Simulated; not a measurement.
ZrB2 (P6/mmm): measured values beside static-lattice DFT from the program (plane waves, PAW), each functional on its own relaxed cell.

Basis and source of the measured values:
- a, c, C11, C12, C13, C33: room temperature; as given in Yanhui Zhang, Alessandro Lunghi, Stefano Sanvito, Acta Materialia (2020), arXiv:1911.03307
- ΔH_f: room temperature; 298 K; as given in Amanda Wang, Ryan Kingsbury, Matthew McDermott et al., Scientific Reports (2021), doi:10.1038/s41598-021-94550-5

```
quantity        measured    LDA    PBE  PBEsol
--------------  --------  -----  -----  ------
a (Å)              3.170  3.133  3.171     [?]
c (Å)              3.532  3.489  3.543     [?]
C11 (GPa)            568    606      –     [?]
C12 (GPa)           57.0   59.8      –     [?]
C13 (GPa)            121    137      –     [?]
C33 (GPa)            441    472      –     [?]
ΔH_f (eV/atom)     -1.11  -1.08  -1.02     [?]
```

Task: Some entries are withheld; supply them.

Result: 
- a (Å), PBEsol: 3.155
- c (Å), PBEsol: 3.507
- C11 (GPa), PBEsol: 587
- C12 (GPa), PBEsol: 56.1
- C13 (GPa), PBEsol: 129
- C33 (GPa), PBEsol: 454
- ΔH_f (eV/atom), PBEsol: -1.08

Where the basis is not the static lattice, differences also hold thermal and zero-point effects, which the calculations leave out.

All cells were relaxed under the symmetry of their starts (and spin orders); stability against distortions was not tested throughout. Rows with no word on spin ran without spin polarisation. Spin–orbit coupling is left out wherever it is not named.

Potentials: the earlier of the program's two PAW sets. The files were generated under PBE; for other functionals the program regenerates the frozen cores, and for LDA and PBEsol the local potential too.

The program is a plane-wave DFT code.

Formation energies count from the lowest solids of the elements computed at the same level, not from gases.
